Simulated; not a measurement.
# Al₂O (triplet): PBE, BLYP, r2SCAN, PBE0, B3LYP over vertical spin and charge gaps and displaced geometries, cc-pVDZ, part 2 of 3

Gaussian basis; cc-pVDZ, all electrons in the functionals. Earlier steps stand in the parts before.

## 16. r2SCAN, displaced geometry v1

File in.yaml:

```yaml
crystal:
  periodic: [false, false, false]
  atoms:
    - {symbol: Al, position_ang: [-0.015433, -0.009008, 1.720740]}
    - {symbol: O, position_ang: [-0.016266, -0.025151, 0.010487]}
    - {symbol: Al, position_ang: [0.031698, 0.034159, -1.731227]}
basis:
  gaussian: {orbitals: cc-pVDZ}
magnetization: {spin_polarized: true, initial_magnetization: 2}
hamiltonian: {xc: {name: r2SCAN}}
output: {forces: true}
```

Command:

```console
$ dft run in.yaml --threads 1 --pin off --events-out ev --progress --plain --max-ram 2393MiB
```

Standard output:

```text
Functional definition: r2SCAN
  name "r2SCAN"
  cite "Furness, Kaplan, Ning, Perdew & Sun, J. Phys. Chem. Lett. 11, 8208 (2020) doi:10.1021/acs.jpclett.0c02405"
  cite "Furness, Kaplan, Ning, Perdew & Sun, J. Phys. Chem. Lett. 11, 9248 (2020) doi:10.1021/acs.jpclett.0c03077"
  parent r2scan
  parameter k0 = 0.174
  parameter k1 = 0.065
  parameter a1 = 4.9479
  exchange = r2scan_x(k0 = k0, k1 = k1, a1 = a1)
  correlation = r2scan_c
641 factors; their error is unknown
mean field evaluation 1: about -15229.3632 eV, gradient 4.5e1 eV
mean field evaluation 2: about -15097.2926 eV, gradient 1.3e2 eV
mean field evaluation 4: about -15209.2240 eV, gradient 3.4e1 eV
mean field evaluation 8: about -15237.4108 eV, gradient 1.2e0 eV
mean field evaluation 16: about -15237.4802 eV, gradient 3.6e-2 eV
mean field evaluation 32: about -15237.4802 eV, gradient 1.4e-9 eV
mean field evaluation 64: about -15237.4899 eV, gradient 1.4e-6 eV
mean field evaluation 96: about -15237.3164 eV, gradient 1.4e0 eV
mean field evaluation 128: about -15237.4798 eV, gradient 3.6e-2 eV
mean field evaluation 160: about -15237.4899 eV, gradient 2.6e-4 eV
mean field -15237.48994991 eV, -559.9674273176 hartree, gradient 1.2e-6 eV, S^2 2.003109; 10 other end points of the search recorded, 0 dependent functions left out
the calculation of the forces begins
reference -15237.48996385 eV, -559.9674278297 hartree; 18, 16 occupied and 32, 34 virtual orbitals, 641 factors
Total energy: -15237.48996385 eV, -559.9674278297 hartree
Atom 0 at    -0.015433    -0.009008     1.720740 Å, force    -0.006084    -0.004597     0.557818 eV/Å
Atom 1 at    -0.016266    -0.025151     0.010487 Å, force     0.007854     0.008754    -0.395492 eV/Å
Atom 2 at     0.031698     0.034159    -1.731227 Å, force    -0.001770    -0.004157    -0.162325 eV/Å
Dipole moment:     0.006401     0.009374    -0.064398 e Å
```

It took 92 s on 1 thread of Arm Neoverse V1, shared host.

From the report: ⟨S²⟩ of the determinant 2.003 (pure triplet: 2.00).

From charge 0, triplet: -0.039 eV.

## 17. r2SCAN, displaced geometry v2

File in.yaml:

```yaml
crystal:
  periodic: [false, false, false]
  atoms:
    - {symbol: Al, position_ang: [0.084376, 0.005225, 1.694098]}
    - {symbol: O, position_ang: [-0.080498, 0.013599, 0.006591]}
    - {symbol: Al, position_ang: [-0.003878, -0.018825, -1.700689]}
basis:
  gaussian: {orbitals: cc-pVDZ}
magnetization: {spin_polarized: true, initial_magnetization: 2}
hamiltonian: {xc: {name: r2SCAN}}
```

Launched as before.

Standard output, shortened:

```text
Functional definition: r2SCAN
  name "r2SCAN"
  cite "Furness, Kaplan, Ning, Perdew & Sun, J. Phys. Chem. Lett. 11, 8208 (2020) doi:10.1021/acs.jpclett.0c02405"
  cite "Furness, Kaplan, Ning, Perdew & Sun, J. Phys. Chem. Lett. 11, 9248 (2020) doi:10.1021/acs.jpclett.0c03077"
  parent r2scan
[...]
641 factors; their error is unknown
[...]
mean field -15237.45448973 eV, -559.9661241799 hartree, gradient 2.1e-6 eV, S^2 2.002937; 12 other end points of the search recorded, 0 dependent functions left out
reference -15237.45450363 eV, -559.9661246908 hartree; 18, 16 occupied and 32, 34 virtual orbitals, 641 factors
Total energy: -15237.45450363 eV, -559.9661246908 hartree
```

Wall time 70 s (1 thread of Arm Neoverse V1, shared host).

From the report: ⟨S²⟩ of the determinant 2.003 (pure triplet: 2.00).

From charge 0, triplet: -0.004 eV.

## 18. PBE0, charge 0, triplet

File in.yaml:

```yaml
crystal:
  periodic: [false, false, false]
  atoms:
    - {symbol: Al, position_ang: [0.000000, 0.000000, 1.699100]}
    - {symbol: O, position_ang: [0.000000, 0.000000, 0.000000]}
    - {symbol: Al, position_ang: [0.000000, 0.000000, -1.699100]}
basis:
  gaussian: {orbitals: cc-pVDZ}
magnetization: {spin_polarized: true, initial_magnetization: 2}
hamiltonian: {xc: {name: PBE0}}
output: {forces: true, orbitals: {seedname: orbitals}}
```

Launched as before.

Standard output, shortened:

```text
Functional definition: PBE0
  name "PBE0"
  cite "Adamo & Barone, J. Chem. Phys. 110, 6158 (1999) doi:10.1063/1.478522"
  cite "Perdew, Burke & Ernzerhof, Phys. Rev. Lett. 77, 3865 (1996) doi:10.1103/PhysRevLett.77.3865"
  parent pbe
[...]
491 factors; integrals over basis functions are off by at most 5.1e-4 eV
[...]
mean field -15231.49159028 eV, -559.7469916672 hartree, gradient 2.5e-5 eV, S^2 2.002038; 6 other end points of the search recorded, 0 dependent functions left out
[...]
WARN: the results are in doubt because the forces break the atoms' symmetry
Total energy: -15231.49161389 eV, -559.7469925346 hartree
Atom 0 at     0.000000     0.000000     1.699100 Å, force    -0.000000    -0.000000     0.928519 eV/Å
Atom 1 at     0.000000     0.000000     0.000000 Å, force     0.000000    -0.000000     0.309244 eV/Å
Atom 2 at     0.000000     0.000000    -1.699100 Å, force    -0.000000     0.000000    -1.237763 eV/Å
Dipole moment:     0.000000    -0.000000    -0.021929 e Å
In doubt: the forces break the atoms' symmetry
```

It took 11 s on 1 thread of Arm Neoverse V1, shared host.

From the report: ⟨S²⟩ of the determinant 2.002 (pure triplet: 2.00). Mind the lines of doubt at the end of the log.

The fields below are evaluated on a grid from the run's orbitals.

Frontier orbitals at PBE0/cc-pVDZ (alpha spin), with the share of their density that lies nearest to each atom:

```
orbital  energy (eV)                     lies on
 HOMO-1        -6.70  Al1 82 %; O2 10 %; Al3 8 %
   HOMO        -3.50           Al3 86 %; O2 10 %
   LUMO        -1.74  Al3 79 %; Al1 13 %; O2 8 %
```

ELF in a plane through or near 3 of the atoms.

Values, 10 rows by 14 columns:
```
0.00 0.05 0.47 0.77 0.81 0.55 0.09 0.00 0.00 0.07 0.18 0.11 0.03 0.00
0.01 0.32 0.91 0.97 0.97 0.53 0.04 0.01 0.04 0.44 0.86 0.81 0.47 0.04
0.03 0.53 0.97 0.99 0.98 0.40 0.08 0.13 0.13 0.50 0.96 0.98 0.90 0.24
0.04 0.48 0.94 0.92 0.46 0.31 0.49 0.67 0.44 0.22 0.67 1.00 0.99 0.72
0.02 0.19 0.64 0.14 0.72 0.10 0.83 0.77 0.51 0.51 0.30 0.89 1.00 0.91
0.02 0.13 0.48 0.13 0.62 0.19 0.81 0.23 0.51 0.74 0.56 0.79 1.00 0.93
0.03 0.33 0.84 0.49 0.15 0.15 0.73 0.82 0.51 0.09 0.20 0.97 1.00 0.85
0.04 0.56 0.97 0.99 0.93 0.37 0.24 0.39 0.28 0.46 0.95 1.00 0.98 0.49
0.03 0.48 0.96 0.99 0.98 0.43 0.05 0.06 0.09 0.49 0.95 0.96 0.80 0.14
0.00 0.15 0.78 0.93 0.93 0.61 0.07 0.00 0.01 0.27 0.58 0.43 0.14 0.01
```
The map spans 8.6 Å across and 5.2 Å up, centred on the molecule. Atoms in the plane (x, y in Å): Al1 (1.7, 0.0), O2 (0.0, 0.0), Al3 (-1.7, 0.0).

On the surface of density 0.002 e/bohr³ the electrostatic potential runs from -0.65 to 2.30 V.

The spin density lies nearest to Al3 86 %; O2 9 %.

## 19. PBE0, charge 0, singlet

in.yaml, as its differences from that of step 18:

```diff
@@ -8,3 +8,2 @@
   gaussian: {orbitals: cc-pVDZ}
-magnetization: {spin_polarized: true, initial_magnetization: 2}
 hamiltonian: {xc: {name: PBE0}}
```

The command is unchanged.

Standard output, shortened:

```text
Functional definition: PBE0
  name "PBE0"
  cite "Adamo & Barone, J. Chem. Phys. 110, 6158 (1999) doi:10.1063/1.478522"
  cite "Perdew, Burke & Ernzerhof, Phys. Rev. Lett. 77, 3865 (1996) doi:10.1103/PhysRevLett.77.3865"
  parent pbe
[...]
491 factors; integrals over basis functions are off by at most 5.1e-4 eV
[...]
reference -15234.39820823 eV, -559.8538079065 hartree; 17, 17 occupied and 33, 33 virtual orbitals, 491 factors
Total energy: -15234.39820823 eV, -559.8538079065 hartree
Atom 0 at     0.000000     0.000000     1.699100 Å, force    -0.000000    -0.000000     1.229358 eV/Å
Atom 1 at     0.000000     0.000000     0.000000 Å, force     0.000000     0.000000     0.000000 eV/Å
Atom 2 at     0.000000     0.000000    -1.699100 Å, force    -0.000000    -0.000000    -1.229358 eV/Å
Dipole moment:     0.000000    -0.000000     0.000000 e Å
```

Run time: 1.4 s. Hardware: 1 thread of Arm Neoverse V1, shared host.

From charge 0, triplet: -2.907 eV.

## 20. PBE0, charge 0, quintet

in.yaml, as its differences from that of step 19:

```diff
@@ -8,2 +8,3 @@
   gaussian: {orbitals: cc-pVDZ}
+magnetization: {spin_polarized: true, initial_magnetization: 4}
 hamiltonian: {xc: {name: PBE0}}
```

The command is unchanged.

Standard output:

```text
Functional definition: PBE0
  name "PBE0"
  cite "Adamo & Barone, J. Chem. Phys. 110, 6158 (1999) doi:10.1063/1.478522"
  cite "Perdew, Burke & Ernzerhof, Phys. Rev. Lett. 77, 3865 (1996) doi:10.1103/PhysRevLett.77.3865"
  parent pbe
  parameter a = 0.25
  parameter kappa = 0.804
  parameter beta = 0.06672455060314922
  exchange = (1 - a)*pbe_x(kappa = kappa, mu = beta*pi^2/3) + a*exact_x
  correlation = pbe_c(beta = beta)
491 factors; integrals over basis functions are off by at most 5.1e-4 eV
mean field evaluation 1: about -15219.8457 eV, gradient 4.3e1 eV
mean field evaluation 2: about -15122.9750 eV, gradient 1.2e2 eV
mean field evaluation 4: about -15227.1319 eV, gradient 1.3e0 eV
mean field evaluation 8: about -15227.2007 eV, gradient 4.9e-1 eV
mean field evaluation 16: about -15228.4517 eV, gradient 1.1e-1 eV
mean field evaluation 32: about -15228.1480 eV, gradient 3.7e0 eV
mean field evaluation 64: about -15228.2308 eV, gradient 1.2e-5 eV
mean field evaluation 96: about -15227.3331 eV, gradient 8.9e-1 eV
mean field -15228.45323027 eV, -559.6353339960 hartree, gradient 1.7e-5 eV, S^2 6.007736; 14 other end points of the search recorded, 0 dependent functions left out
the calculation of the forces begins
reference -15228.45325380 eV, -559.6353348610 hartree; 19, 15 occupied and 31, 35 virtual orbitals, 491 factors
Total energy: -15228.45325380 eV, -559.6353348610 hartree
Atom 0 at     0.000000     0.000000     1.699100 Å, force    -0.000000    -0.000000     0.687101 eV/Å
Atom 1 at     0.000000     0.000000     0.000000 Å, force     0.000000     0.000000     0.000003 eV/Å
Atom 2 at     0.000000     0.000000    -1.699100 Å, force    -0.000000    -0.000000    -0.687104 eV/Å
Dipole moment:     0.000000    -0.000000     0.000001 e Å
```

Wall time 15 s (1 thread of Arm Neoverse V1, shared host).

From the report: ⟨S²⟩ of the determinant 6.008 (pure quintet: 6.00).

From charge 0, triplet: +3.038 eV.

Orbitals, density, ELF and potential are computed afterwards from the orbital file.

Frontier orbitals at PBE0/cc-pVDZ (alpha spin), with the share of their density that lies nearest to each atom:

```
orbital  energy (eV)                      lies on
 HOMO-1        -3.66   Al1 76 %; Al3 16 %; O2 7 %
   HOMO        -3.66   Al3 75 %; Al1 17 %; O2 8 %
   LUMO        -1.83  Al1 72 %; O2 16 %; Al3 12 %
```

ELF in a plane through or near 3 of the atoms.

Values, 10 rows by 14 columns:
```
0.00 0.00 0.01 0.02 0.02 0.00 0.00 0.00 0.19 0.58 0.69 0.51 0.16 0.01
0.00 0.01 0.05 0.11 0.12 0.03 0.01 0.01 0.14 0.77 0.95 0.91 0.63 0.05
0.00 0.02 0.14 0.27 0.26 0.11 0.15 0.10 0.14 0.72 0.97 0.97 0.81 0.12
0.01 0.06 0.34 0.39 0.12 0.25 0.65 0.63 0.36 0.29 0.67 0.94 0.77 0.13
0.01 0.10 0.45 0.10 0.74 0.10 0.84 0.75 0.51 0.50 0.31 0.47 0.44 0.05
0.01 0.11 0.46 0.13 0.62 0.19 0.81 0.22 0.51 0.74 0.61 0.26 0.34 0.04
0.01 0.09 0.42 0.21 0.14 0.14 0.79 0.80 0.47 0.09 0.18 0.79 0.62 0.09
0.00 0.04 0.24 0.39 0.28 0.21 0.41 0.33 0.23 0.63 0.95 0.97 0.83 0.14
0.00 0.02 0.10 0.21 0.21 0.08 0.07 0.04 0.12 0.74 0.97 0.96 0.77 0.10
0.00 0.00 0.02 0.04 0.05 0.01 0.00 0.00 0.20 0.73 0.88 0.78 0.39 0.02
```
The map spans 8.6 Å across and 5.2 Å up, centred on the molecule. Atoms in the plane (x, y in Å): Al1 (1.7, 0.0), O2 (0.0, 0.0), Al3 (-1.7, 0.0).

On the surface of density 0.002 e/bohr³ the electrostatic potential runs from -0.40 V near O2 to 1.80 V near Al3.

The spin density lies nearest to Al1, Al3 about 47 % each.

## 21. PBE0, charge 1, doublet

in.yaml, as its differences from that of step 20:

```diff
@@ -8,3 +8,4 @@
   gaussian: {orbitals: cc-pVDZ}
-magnetization: {spin_polarized: true, initial_magnetization: 4}
+total_charge: 1
+magnetization: {spin_polarized: true, initial_magnetization: 1}
 hamiltonian: {xc: {name: PBE0}}
```

The command is unchanged.

Standard output:

```text
Functional definition: PBE0
  name "PBE0"
  cite "Adamo & Barone, J. Chem. Phys. 110, 6158 (1999) doi:10.1063/1.478522"
  cite "Perdew, Burke & Ernzerhof, Phys. Rev. Lett. 77, 3865 (1996) doi:10.1103/PhysRevLett.77.3865"
  parent pbe
  parameter a = 0.25
  parameter kappa = 0.804
  parameter beta = 0.06672455060314922
  exchange = (1 - a)*pbe_x(kappa = kappa, mu = beta*pi^2/3) + a*exact_x
  correlation = pbe_c(beta = beta)
491 factors; integrals over basis functions are off by at most 5.1e-4 eV
mean field evaluation 1: about -15203.3741 eV, gradient 7.6e1 eV
mean field evaluation 2: about -15029.1553 eV, gradient 1.3e2 eV
mean field evaluation 4: about -15226.1836 eV, gradient 8.1e0 eV
mean field evaluation 8: about -15226.4545 eV, gradient 4.2e-1 eV
mean field evaluation 16: about -15226.4551 eV, gradient 7.9e-5 eV
mean field -15226.45511419 eV, -559.5619045846 hartree, gradient 7.9e-5 eV, S^2 0.759937; 0 other end points of the search recorded, 0 dependent functions left out
the calculation of the forces begins
reference -15226.45513941 eV, -559.5619055112 hartree; 17, 16 occupied and 33, 34 virtual orbitals, 491 factors
Total energy: -15226.45513941 eV, -559.5619055112 hartree
Atom 0 at     0.000000     0.000000     1.699100 Å, force    -0.000000    -0.000000     1.055763 eV/Å
Atom 1 at     0.000000     0.000000     0.000000 Å, force     0.000000     0.000000     0.000000 eV/Å
Atom 2 at     0.000000     0.000000    -1.699100 Å, force    -0.000000    -0.000000    -1.055763 eV/Å
Dipole moment:     0.000000    -0.000000     0.000000 e Å
```

Wall time 2.3 s (1 thread of Arm Neoverse V1, shared host).

From the report: ⟨S²⟩ of the determinant 0.760 (pure doublet: 0.75).

From charge 0, triplet: +5.036 eV.

## 22. PBE0, charge 1, quartet

in.yaml, as its differences from that of step 21:

```diff
@@ -9,3 +9,3 @@
 total_charge: 1
-magnetization: {spin_polarized: true, initial_magnetization: 1}
+magnetization: {spin_polarized: true, initial_magnetization: 3}
 hamiltonian: {xc: {name: PBE0}}
```

Launched as before.

Standard output:

```text
Functional definition: PBE0
  name "PBE0"
  cite "Adamo & Barone, J. Chem. Phys. 110, 6158 (1999) doi:10.1063/1.478522"
  cite "Perdew, Burke & Ernzerhof, Phys. Rev. Lett. 77, 3865 (1996) doi:10.1103/PhysRevLett.77.3865"
  parent pbe
  parameter a = 0.25
  parameter kappa = 0.804
  parameter beta = 0.06672455060314922
  exchange = (1 - a)*pbe_x(kappa = kappa, mu = beta*pi^2/3) + a*exact_x
  correlation = pbe_c(beta = beta)
491 factors; integrals over basis functions are off by at most 5.1e-4 eV
mean field evaluation 1: about -15199.4133 eV, gradient 7.5e1 eV
mean field evaluation 2: about -15022.5408 eV, gradient 1.3e2 eV
mean field evaluation 4: about -15222.3021 eV, gradient 5.5e0 eV
mean field evaluation 8: about -15222.4776 eV, gradient 1.8e-1 eV
mean field evaluation 16: about -15222.4781 eV, gradient 3.6e-5 eV
mean field evaluation 32: about -15223.0994 eV, gradient 1.5e0 eV
mean field -15223.15103660 eV, -559.4404819728 hartree, gradient 1.3e-5 eV, S^2 3.758204; 3 other end points of the search recorded, 0 dependent functions left out
the calculation of the forces begins
reference -15223.15106432 eV, -559.4404829914 hartree; 18, 15 occupied and 32, 35 virtual orbitals, 491 factors
Total energy: -15223.15106432 eV, -559.4404829914 hartree
Atom 0 at     0.000000     0.000000     1.699100 Å, force    -0.000000    -0.000000     0.409760 eV/Å
Atom 1 at     0.000000     0.000000     0.000000 Å, force     0.000000     0.000000     0.000000 eV/Å
Atom 2 at     0.000000     0.000000    -1.699100 Å, force    -0.000000    -0.000000    -0.409760 eV/Å
Dipole moment:     0.000000    -0.000000     0.000000 e Å
```

Wall time 6 s (1 thread of Arm Neoverse V1, shared host).

From the report: ⟨S²⟩ of the determinant 3.758 (pure quartet: 3.75).

From charge 0, triplet: +8.341 eV.

## 23. PBE0, displaced geometry v1

File in.yaml:

```yaml
crystal:
  periodic: [false, false, false]
  atoms:
    - {symbol: Al, position_ang: [-0.015433, -0.009008, 1.720740]}
    - {symbol: O, position_ang: [-0.016266, -0.025151, 0.010487]}
    - {symbol: Al, position_ang: [0.031698, 0.034159, -1.731227]}
basis:
  gaussian: {orbitals: cc-pVDZ}
magnetization: {spin_polarized: true, initial_magnetization: 2}
hamiltonian: {xc: {name: PBE0}}
output: {forces: true, orbitals: {seedname: orbitals}}
```

Launched as before.

Standard output:

```text
Functional definition: PBE0
  name "PBE0"
  cite "Adamo & Barone, J. Chem. Phys. 110, 6158 (1999) doi:10.1063/1.478522"
  cite "Perdew, Burke & Ernzerhof, Phys. Rev. Lett. 77, 3865 (1996) doi:10.1103/PhysRevLett.77.3865"
  parent pbe
  parameter a = 0.25
  parameter kappa = 0.804
  parameter beta = 0.06672455060314922
  exchange = (1 - a)*pbe_x(kappa = kappa, mu = beta*pi^2/3) + a*exact_x
  correlation = pbe_c(beta = beta)
491 factors; integrals over basis functions are off by at most 5.5e-4 eV
mean field evaluation 1: about -15223.2322 eV, gradient 4.3e1 eV
mean field evaluation 2: about -15124.7828 eV, gradient 1.3e2 eV
mean field evaluation 4: about -15226.8739 eV, gradient 1.6e1 eV
mean field evaluation 8: about -15231.5126 eV, gradient 8.6e-1 eV
mean field evaluation 16: about -15231.5280 eV, gradient 7.9e-4 eV
mean field evaluation 32: about -15231.5280 eV, gradient 2.3e-3 eV
mean field evaluation 64: about -15231.4738 eV, gradient 4.3e-1 eV
mean field -15231.52809614 eV, -559.7483332327 hartree, gradient 5.8e-10 eV, S^2 2.002286; 3 other end points of the search recorded, 0 dependent functions left out
the calculation of the forces begins
reference -15231.52811973 eV, -559.7483340996 hartree; 18, 16 occupied and 32, 34 virtual orbitals, 491 factors
Total energy: -15231.52811973 eV, -559.7483340996 hartree
Atom 0 at    -0.015433    -0.009008     1.720740 Å, force    -0.005386    -0.003740     0.531828 eV/Å
Atom 1 at    -0.016266    -0.025151     0.010487 Å, force     0.007980     0.008696    -0.424768 eV/Å
Atom 2 at     0.031698     0.034159    -1.731227 Å, force    -0.002595    -0.004956    -0.107060 eV/Å
Dipole moment:     0.006334     0.009624    -0.023704 e Å
```

Wall time 34 s (1 thread of Arm Neoverse V1, shared host).

From the report: ⟨S²⟩ of the determinant 2.002 (pure triplet: 2.00).

From charge 0, triplet: -0.037 eV.

## 24. PBE0, displaced geometry v2

File in.yaml:

```yaml
crystal:
  periodic: [false, false, false]
  atoms:
    - {symbol: Al, position_ang: [0.084376, 0.005225, 1.694098]}
    - {symbol: O, position_ang: [-0.080498, 0.013599, 0.006591]}
    - {symbol: Al, position_ang: [-0.003878, -0.018825, -1.700689]}
basis:
  gaussian: {orbitals: cc-pVDZ}
magnetization: {spin_polarized: true, initial_magnetization: 2}
hamiltonian: {xc: {name: PBE0}}
output: {orbitals: {seedname: orbitals}}
```

Same command.

Standard output, shortened:

```text
Functional definition: PBE0
  name "PBE0"
  cite "Adamo & Barone, J. Chem. Phys. 110, 6158 (1999) doi:10.1063/1.478522"
  cite "Perdew, Burke & Ernzerhof, Phys. Rev. Lett. 77, 3865 (1996) doi:10.1103/PhysRevLett.77.3865"
  parent pbe
[...]
491 factors; integrals over basis functions are off by at most 5.1e-4 eV
[...]
mean field -15231.49531199 eV, -559.7471284374 hartree, gradient 3.6e-6 eV, S^2 2.002108; 4 other end points of the search recorded, 0 dependent functions left out
reference -15231.49533552 eV, -559.7471293020 hartree; 18, 16 occupied and 32, 34 virtual orbitals, 491 factors
Total energy: -15231.49533552 eV, -559.7471293020 hartree
```

Wall time 17 s (1 thread of Arm Neoverse V1, shared host).

From the report: ⟨S²⟩ of the determinant 2.002 (pure triplet: 2.00).

From charge 0, triplet: -0.004 eV.

## 25. B3LYP, charge 0, triplet

File in.yaml:

```yaml
crystal:
  periodic: [false, false, false]
  atoms:
    - {symbol: Al, position_ang: [0.000000, 0.000000, 1.699100]}
    - {symbol: O, position_ang: [0.000000, 0.000000, 0.000000]}
    - {symbol: Al, position_ang: [0.000000, 0.000000, -1.699100]}
basis:
  gaussian: {orbitals: cc-pVDZ}
magnetization: {spin_polarized: true, initial_magnetization: 2}
hamiltonian: {xc: {name: B3LYP}}
```

Launched as before.

Standard output, shortened:

```text
Functional definition: B3LYP
  name "B3LYP"
  cite "Stephens, Devlin, Chabalowski & Frisch, J. Phys. Chem. 98, 11623 (1994) doi:10.1021/j100096a001"
  cite "Becke, Phys. Rev. A 38, 3098 (1988) doi:10.1103/PhysRevA.38.3098"
  cite "Lee, Yang & Parr, Phys. Rev. B 37, 785 (1988) doi:10.1103/PhysRevB.37.785"
  cite "Vosko, Wilk & Nusair, Can. J. Phys. 58, 1200 (1980) doi:10.1139/p80-159"
[...]
491 factors; integrals over basis functions are off by at most 5.1e-4 eV
[...]
mean field -15240.93817051 eV, -560.0941470872 hartree, gradient 2.2e-5 eV, S^2 2.002142; 10 other end points of the search recorded, 0 dependent functions left out
reference -15240.93836122 eV, -560.0941540959 hartree; 18, 16 occupied and 32, 34 virtual orbitals, 491 factors
Total energy: -15240.93836122 eV, -560.0941540959 hartree
```

Run time: 13 s. Hardware: 1 thread of Arm Neoverse V1, shared host.

From the report: ⟨S²⟩ of the determinant 2.002 (pure triplet: 2.00).

## 26. B3LYP, charge 0, singlet

in.yaml, as its differences from that of step 25:

```diff
@@ -8,3 +8,2 @@
   gaussian: {orbitals: cc-pVDZ}
-magnetization: {spin_polarized: true, initial_magnetization: 2}
 hamiltonian: {xc: {name: B3LYP}}
```

Same command.

Standard output, shortened:

```text
Functional definition: B3LYP
  name "B3LYP"
  cite "Stephens, Devlin, Chabalowski & Frisch, J. Phys. Chem. 98, 11623 (1994) doi:10.1021/j100096a001"
  cite "Becke, Phys. Rev. A 38, 3098 (1988) doi:10.1103/PhysRevA.38.3098"
  cite "Lee, Yang & Parr, Phys. Rev. B 37, 785 (1988) doi:10.1103/PhysRevB.37.785"
  cite "Vosko, Wilk & Nusair, Can. J. Phys. 58, 1200 (1980) doi:10.1139/p80-159"
[...]
491 factors; integrals over basis functions are off by at most 5.1e-4 eV
[...]
mean field -15244.04714660 eV, -560.2083998514 hartree, gradient 4.2e-6 eV, S^2 0.000000; 0 other end points of the search recorded, 0 dependent functions left out
reference -15244.04734151 eV, -560.2084070141 hartree; 17, 17 occupied and 33, 33 virtual orbitals, 491 factors
Total energy: -15244.04734151 eV, -560.2084070141 hartree
```

Run time: 1.1 s. Hardware: 1 thread of Arm Neoverse V1, shared host.

From charge 0, triplet: -3.109 eV.

(Continued in part 3 of 3.)
